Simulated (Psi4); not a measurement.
**OCS (carbonyl sulfide): BLYP/def2-TZVP**

What is the vertical ionisation energy of OCS (carbonyl sulfide) at BLYP/def2-TZVP? 

The calculation is run with Psi4 1.11.

4 further runs of the same task are left out: 1 that didn't finish, 3 set aside as unsound or not needed.

**Experimental background.**

From NIST CCCBDB, for the gas: dipole moment 0.71 D.

The runs below are set against these values where they give the same quantity.

## (1) Starting point

OCS has 3 atoms, charge 0, and is taken as a singlet. SMILES: `O=C=S`. The coordinates come from a PBE0-D4/def2-TZVP relaxation.

Bond lengths: O1–C2 1.152 Å, C2–S3 1.558 Å. Angles: O1–C2–S3 180.0°.

## (2) A single-point energy at BLYP/def2-TZVP

The input, cos.py:

```python
import psi4

psi4.set_memory('2200 MB')
psi4.set_num_threads(1)
psi4.core.set_output_file('psi4.out', False)

mol = psi4.geometry("""
0 1
O      0.921990     0.684410     0.582150
C      0.096740     0.071800     0.061080
S     -1.018720    -0.756210    -0.643230
units angstrom
symmetry c1
""")

psi4.set_options({
    'puream': True,
    'e_convergence': 1e-09,
    'd_convergence': 1e-08,
    'scf_type': 'pk',
    'dft_radial_points': 99,
    'dft_spherical_points': 590,
})

energy_value, wavefunction = psi4.energy('blyp/def2-TZVP', return_wfn=True)
psi4.oeprop(wavefunction, 'QUADRUPOLE', 'MAYER_INDICES', 'LOWDIN_CHARGES', title='BLYP')
print('E =', round(energy_value, 9))
for k, v in sorted(psi4.core.scalar_variables().items()):
    print(f'{k:45s} {v:18.10f}')
```

Command:

```sh
$ python cos.py
```

psi4.out:

```text
=> Loading Basis Set <=

    Name: DEF2-TZVP
    Role: ORBITAL
    Keyword: BASIS

         ---------------------------------------------------------
                                   SCF
                              RKS Reference
                        1 Threads,   2098 MiB Core
         ---------------------------------------------------------

  ==> Geometry <==

    Molecular point group: c1
    Full point group: C_inf_v

    Geometry (in Angstrom), charge = 0, multiplicity = 1:

       Center              X                  Y                   Z               Mass
    ------------   -----------------  -----------------  -----------------  -----------------
         O           -0.000013849669     0.000004121931     1.675378928447    15.994914619570
         C           -0.000013849669     0.000004121931     0.523058435051    12.000000000000
         S            0.000012126843    -0.000003609185    -1.034472992261    31.972071174400

  Running in c1 symmetry.

  Rotational constants: A = ************  B =      0.20460  C =      0.20460 [cm^-1]
  Rotational constants: A = ************  B =   6133.72182  C =   6133.72182 [MHz]
  Nuclear repulsion =   79.654995893813847

  Charge       = 0
  Multiplicity = 1
  Electrons    = 30
  Nalpha       = 15
  Nbeta        = 15

  ==> Algorithm <==

  SCF Algorithm Type is PK.
  DIIS enabled.
  MOM disabled.
  Fractional occupation disabled.
  Guess Type is SAD.
  Energy threshold   = 1.00e-09
  Density threshold  = 1.00e-08
  Integral threshold = 1.00e-12

  ==> Primary Basis <==

  Basis Set: DEF2-TZVP
    Blend: DEF2-TZVP
    Number of shells: 35
    Number of basis functions: 99
    Number of Cartesian functions: 114
    Spherical Harmonics?: true
    Max angular momentum: 3

  ==> DFT Potential <==

   => LibXC <=

    Version 7.1.2

   => Composite Functional: BLYP <=

    BLYP GGA Exchange-Correlation Functional

    Deriv               =              1
    GGA                 =           TRUE
    Meta                =          FALSE

    Exchange Hybrid     =          FALSE
    MP2 Hybrid          =          FALSE

   => Exchange Functionals <=

    1.0000     XC_GGA_X_B88

   => Correlation Functionals <=

    1.0000     XC_GGA_C_LYP

   => LibXC Density Thresholds  <==

    XC_GGA_C_LYP:  1.00E-14
    XC_GGA_X_B88:  1.00E-15

   => Molecular Quadrature <=

    Radial Scheme          =       TREUTLER
    Pruning Scheme         =           NONE
    Nuclear Scheme         =       TREUTLER

    Blocking Scheme        =         OCTREE
    BS radius alpha        =              1
    Pruning alpha          =              1
    Radial Points          =             99
    Spherical Points       =            590
    Total Points           =         165482
    Total Blocks           =           1295
    Max Points             =            255
    Max Functions          =             97
    Weights Tolerance      =       1.00E-15

  ==> Integral Setup <==

  Using in-core PK algorithm.
   Calculation information:
      Number of atoms:                   3
      Number of AO shells:              35
      Number of primitives:             67
      Number of atomic orbitals:       114
      Number of basis functions:        99

      Integral cutoff                 1.00e-12
      Number of threads:                 1

  Performing in-core PK
  Using 24507450 doubles for integral storage.
  We computed 182851 shell quartets total.
  Whereas there are 198765 unique shell quartets.

  ==> DiskJK: Disk-Based J/K Matrices <==

    J tasked:                  Yes
    K tasked:                   No
    wK tasked:                  No
    Memory [MiB]:             1173
    Schwarz Cutoff:          1E-12

  Cached 100.0% of DFT collocation blocks in 0.391 [GiB].

  Minimum eigenvalue in the overlap matrix is 7.4308669350E-04.
  Reciprocal condition number of the overlap matrix is 1.4179840027E-04.
    Using symmetric orthogonalization.

  ==> Pre-Iterations <==

  SCF Guess: Superposition of Atomic Densities via on-the-fly atomic UHF (no occupation information).

   -------------------------
    Irrep   Nso     Nmo
   -------------------------
     A         99      99
   -------------------------
    Total      99      99
   -------------------------

  ==> Iterations <==

                        Total Energy        Delta E     RMS |[F,P]|

   @RKS iter SAD:  -511.33901507425736   -5.11339e+02   0.00000e+00
   @RKS iter   1:  -511.31430184950443    2.47132e-02   8.53951e-03 ADIIS/DIIS
   @RKS iter   2:  -509.80548239894364    1.50882e+00   1.87787e-02 ADIIS/DIIS
   @RKS iter   3:  -511.51182914950016   -1.70635e+00   4.45782e-03 ADIIS/DIIS
   @RKS iter   4:  -511.55447023027875   -4.26411e-02   3.15987e-03 ADIIS/DIIS
   @RKS iter   5:  -511.58322898815402   -2.87588e-02   1.46365e-03 ADIIS/DIIS
   @RKS iter   6:  -511.59517946175117   -1.19505e-02   1.15673e-04 ADIIS/DIIS
   @RKS iter   7:  -511.59522898268995   -4.95209e-05   3.63451e-05 DIIS
   @RKS iter   8:  -511.59523430159715   -5.31891e-06   7.50502e-06 DIIS
   @RKS iter   9:  -511.59523458117957   -2.79582e-07   3.21259e-07 DIIS
   @RKS iter  10:  -511.59523458139006   -2.10491e-10   1.81414e-07 DIIS
   @RKS iter  11:  -511.59523458155917   -1.69109e-10   5.26328e-09 DIIS
  Energy and wave function converged.

  ==> Post-Iterations <==

   Electrons on quadrature grid:
      Ntotal   =   29.9999999943 ; deviation = -5.713e-09

    Orbital Energies [Eh]
    ---------------------

    Doubly Occupied:

       1A    -88.137140     2A    -18.853519     3A    -10.052430
       4A     -7.700497     5A     -5.729699     6A     -5.723150
       7A     -5.723150     8A     -1.045210     9A     -0.747103
      10A     -0.486365    11A     -0.425685    12A     -0.425685
      13A     -0.421878    14A     -0.266930    15A     -0.266930

    Virtual:

      16A     -0.061428    17A     -0.061428    18A      0.008024
      19A      0.064556    20A      0.125009    21A      0.181431
      22A      0.181431    23A      0.253392    24A      0.265822
      25A      0.265822    26A      0.283093    27A      0.283093
      28A      0.361795    29A      0.400528    30A      0.400528
      31A      0.490396    32A      0.512762    33A      0.512762
      34A      0.621480    35A      0.621480    36A      0.673303
      37A      0.781069    38A      0.831175    39A      1.041667
      40A      1.041667    41A      1.118918    42A      1.311653
      43A      1.311653    44A      1.330951    45A      1.355869
      46A      1.355869    47A      1.400400    48A      1.400400
      49A      1.407649    50A      1.407649    51A      1.449110
      52A      1.571518    53A      1.571518    54A      1.707781
      55A      1.707781    56A      1.712948    57A      1.712948
      58A      1.746136    59A      1.902738    60A      1.902738
      61A      2.189730    62A      2.189730    63A      2.198802
      64A      2.263555    65A      2.555536    66A      2.555536
      67A      2.561939    68A      2.787653    69A      2.787653
      70A      2.811550    71A      2.811550    72A      2.906082
      73A      2.906082    74A      2.913234    75A      3.103731
      76A      3.103731    77A      3.275544    78A      3.724277
      79A      3.724277    80A      3.849373    81A      4.581914
      82A      4.992080    83A      4.992080    84A      5.388455
      85A      5.388455    86A      6.120617    87A      6.120617
      88A      6.243958    89A      6.243958    90A      6.360942
      91A      6.605474    92A      6.605474    93A      6.950618
      94A      8.670651    95A      8.670651    96A      9.167935
      97A     20.364300    98A     22.387235    99A     43.351966

    Final Occupation by Irrep:
              A
    DOCC [    15 ]
    NA   [    15 ]
    NB   [    15 ]

  @RKS Final Energy:  -511.59523458155917

   => Energetics <=

    Nuclear Repulsion Energy =             79.6549958938138474
    One-Electron Energy =                -862.1472097740601157
    Two-Electron Energy =                 310.5592665118197147
    DFT Exchange-Correlation Energy =     -39.6622872131326432
    Empirical Dispersion Energy =           0.0000000000000000
    VV10 Nonlocal Energy =                  0.0000000000000000
    Total Energy =                       -511.5952345815591684

Computation Completed

Properties will be evaluated at   0.000000,   0.000000,   0.000000 [a0]

Properties computed using the SCF density matrix

 Multipole Moments:

 ------------------------------------------------------------------------------------
     Multipole            Electronic (a.u.)      Nuclear  (a.u.)        Total (a.u.)
 ------------------------------------------------------------------------------------

 L = 1.  Multiply by 2.5417464519 to convert [e a0] to [Debye]
 Dipole X            :          0.0000002            0.0000003            0.0000005
 Dipole Y            :         -0.0000001           -0.0000001           -0.0000001
 Dipole Z            :         -0.2643220           -0.0192484           -0.2835704
 Magnitude           :                                                    0.2835704

 ------------------------------------------------------------------------------------

	total time  =          7 seconds =       0.12 minutes

Properties will be evaluated at   0.000000,   0.000000,   0.000000 [a0]

Properties computed using the BLYP density matrix

 Multipole Moments:

 ------------------------------------------------------------------------------------
     Multipole            Electronic (a.u.)      Nuclear  (a.u.)        Total (a.u.)
 ------------------------------------------------------------------------------------

 L = 1.  Multiply by 2.5417464519 to convert [e a0] to [Debye]
 Dipole X            :          0.0000002            0.0000003            0.0000005
 Dipole Y            :         -0.0000001           -0.0000001           -0.0000001
 Dipole Z            :         -0.2643220           -0.0192484           -0.2835704
 Magnitude           :                                                    0.2835704

 L = 2.  Multiply by 1.3450342976 to convert [e a0^2] to [Debye ang]
 Quadrupole XX       :        -17.2800320            0.0000000          -17.2800320
 Quadrupole XY       :          0.0000000           -0.0000000           -0.0000000
 Quadrupole XZ       :          0.0015150           -0.0015349           -0.0000198
 Quadrupole YY       :        -17.2800320            0.0000000          -17.2800320
 Quadrupole YZ       :         -0.0004509            0.0004568            0.0000059
 Quadrupole ZZ       :       -165.4046841          147.1951753          -18.2095088
 Traceless XX        :         49.3748840          -49.0650584            0.3098256
 Traceless YY        :         49.3748840          -49.0650584            0.3098256
 Traceless ZZ        :        -98.7497681           98.1301169           -0.6196512

 ------------------------------------------------------------------------------------
  Lowdin Charges: (a.u.)
   Center  Symbol    Alpha    Beta     Spin     Total
       1     O     3.87558  3.87558  0.00000  0.24884
       2     C     3.33360  3.33360  0.00000 -0.66720
       3     S     7.79082  7.79082  0.00000  0.41836

  Total alpha = 15.00000, Total beta = 15.00000, Total charge =  0.00000

  Mayer Bond Indices:

  Irrep: 1 Size: 3 x 3

                 1                   2                   3

    1     0.00000000000000     2.17145357951529     0.29397479526144
    2     2.17145357951529     0.00000000000000     2.09869934673222
    3     0.29397479526144     2.09869934673222     0.00000000000000

  Atomic Valences:

 #  #
 Irrep: 1
      1:    2.465428374776732
      2:    4.270152926247516
      3:    2.392674141993665
```

On the terminal:

```text
E = -511.595234582
CURRENT ENERGY                                   -511.5952345816
CURRENT REFERENCE ENERGY                         -511.5952345816
DD SOLVATION ENERGY                                 0.0000000000
DFT FUNCTIONAL TOTAL ENERGY                      -511.5952345816
DFT TOTAL ENERGY                                 -511.5952345816
DFT VV10 ENERGY                                     0.0000000000
DFT XC ENERGY                                     -39.6622872131
GRID ELECTRONS ALPHA                               14.9999999971
GRID ELECTRONS BETA                                14.9999999971
GRID ELECTRONS TOTAL                               29.9999999943
NUCLEAR REPULSION ENERGY                           79.6549958938
ONE-ELECTRON ENERGY                              -862.1472097741
PCM POLARIZATION ENERGY                             0.0000000000
PE ENERGY                                           0.0000000000
SCF ITERATION ENERGY                             -511.5952345816
SCF ITERATIONS                                     11.0000000000
SCF TOTAL ENERGY                                 -511.5952345816
TWO-ELECTRON ENERGY                               310.5592665118
XC GRID RADIAL POINTS                              99.0000000000
XC GRID SPHERICAL POINTS                          590.0000000000
XC GRID TOTAL POINTS                           165482.0000000000
```

It took 8.4 s on 1 thread of AMD EPYC 7B13 (Zen 3), shared host; peak memory 0.8 GiB.

(Continued in part 2 of 2.)
